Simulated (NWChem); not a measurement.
# PBE0/def2-SVP run of C2H4F2 (1,1-difluoroethane)

We compute energy and forces of C2H4F2 (1,1-difluoroethane). 

The results are computed with NWChem 7.3.0.

1 further run of the same task is left out (set aside as unsound or not needed).

**Measured values to compare with.**

NIST CCCBDB quotes, for the gas: dipole moment 2.27 D.

The results are compared with them further down.

## 1. The molecule

C2H4F2: 8 atoms, total charge 0, spin state singlet. SMILES: `CC(F)F`. The coordinates come from a PBE0-D4/def2-TZVP relaxation.

Bond lengths: C1–C2 1.497 Å, C2–F3 1.361 Å, C2–F4 1.361 Å, C1–H5 1.091 Å, C1–H6 1.091 Å, C1–H7 1.090 Å, C2–H8 1.095 Å. Some angles: C1–C2–F3 110.3°, C1–C2–F4 110.3°, F3–C2–F4 107.0°, C1–C2–H8 114.0°, F3–C2–H8 107.5°, F4–C2–H8 107.5°, C2–C1–H5 109.4°, C2–C1–H6 109.9°, C2–C1–H7 109.9°, H5–C1–H6 109.3°.

## 2. Energy and forces at PBE0/def2-SVP

mymol.nw

```
start mymol
title "C2H4F2 PBE0"
memory total 2200 mb

geometry units au noautosym nocenter noautoz
C    0.00623610   1.46945103   0.04403062
C   -0.09826576  -1.35720130  -0.01549575
F    1.74894153  -2.34968546   1.47228562
F    0.31785193  -2.21494799  -2.40354266
H    1.85457722   2.10118648  -0.61491688
H   -0.29706495   2.14068175   1.96871668
H   -1.45697884   2.24990792  -1.17918910
H   -1.90125345  -2.14748477   0.62266476
end

basis spherical bse
C library def2-SVP
F library def2-SVP
H library def2-SVP
end

dft
xc pbe0
grid xfine
convergence energy 1e-08
maxiter 100
mulliken
noprint "final vectors analysis"
end

task dft gradient
```

Started as:

```console
$ nwchem mymol.nw > mymol.out
```

Output:

```text
[...]
          Wavefunction type:  closed shell.
          No. of atoms     :     8
          No. of electrons :    34
[...]
          Charge           :     0
          Spin multiplicity:     1
[...]
          AO basis - number of functions:    76
[...]
              XC Information
              --------------
                         PBE0 Method XC Functional
                     Hartree-Fock (Exact) Exchange  0.250
          PerdewBurkeErnzerhof Exchange Functional  0.750
            Perdew 1991 LDA Correlation Functional  1.000 local
           PerdewBurkeErnz. Correlation Functional  1.000 non-local
[...]
 d= 0,ls=0.0,diis     1   -277.7174567315 -4.10D+02  1.58D-02  8.61D-01     2.1
[...]
 d= 0,ls=0.0,diis     8   -277.8124179781 -9.24D-10  3.72D-06  1.96D-07    14.3
         Total DFT energy =     -277.812417978057
      One electron energy =     -646.869382486336
           Coulomb energy =      269.342503827290
    Exchange-Corr. energy =      -32.996121344822
 Nuclear repulsion energy =      132.710582025812
[...]
      Total Density - Mulliken Population Analysis
     ---------------------------------------------
    Atom       Charge   Shell Charges
 -----------   ------   -------------------------------------------------------
    1 C    6     6.12   1.99  0.90  0.16  2.15  0.90  0.02
    2 C    6     5.61   1.99  0.94  0.12  1.93  0.51  0.12
    3 F    9     9.25   1.99  1.13  0.79  3.34  1.98  0.01
    4 F    9     9.25   1.99  1.13  0.79  3.34  1.98  0.01
    5 H    1     0.93   0.73  0.17  0.02
    6 H    1     0.94   0.74  0.18  0.02
    7 H    1     0.94   0.74  0.18  0.02
    8 H    1     0.98   0.77  0.18  0.02
[...]
  wavefunction    = closed shell
                         DFT ENERGY GRADIENTS
    atom               coordinates                        gradient
                 x          y          z           x          y          z
   1 C       0.006236   1.469451   0.044031    0.001528   0.005149  -0.000449
   2 C      -0.098266  -1.357201  -0.015496   -0.011052   0.004214   0.004286
   3 F       1.748942  -2.349685   1.472286    0.003126  -0.002377   0.001668
   4 F       0.317852  -2.214948  -2.403543    0.001239  -0.002208  -0.003485
   5 H       1.854577   2.101186  -0.614917   -0.004965  -0.001443   0.001790
   6 H      -0.297065   2.140682   1.968717    0.000594  -0.002257  -0.004993
   7 H      -1.456979   2.249908  -1.179189    0.003670  -0.002559   0.003296
   8 H      -1.901253  -2.147485   0.622665    0.005860   0.001481  -0.002114
[...]
```

Run time: 18 s. Hardware: 1 thread of AMD EPYC 9B14 (Zen 4), shared host; peak memory 0.14 GiB.

## 3. What came out

Level: PBE0/def2-SVP.

| quantity | value |
| --- | --- |
| total energy | -277.81242 Eh |
| dipole moment | 2.14 D |
| largest force on an atom | 0.647 eV/Å |

What this shows: The largest force is 0.65 eV/Å: the shape isn't a stationary point for this species at this level. Experiment gives 2.27 D for the dipole moment (NIST CCCBDB), so the computed value is 0.13 D (6 %) too low.
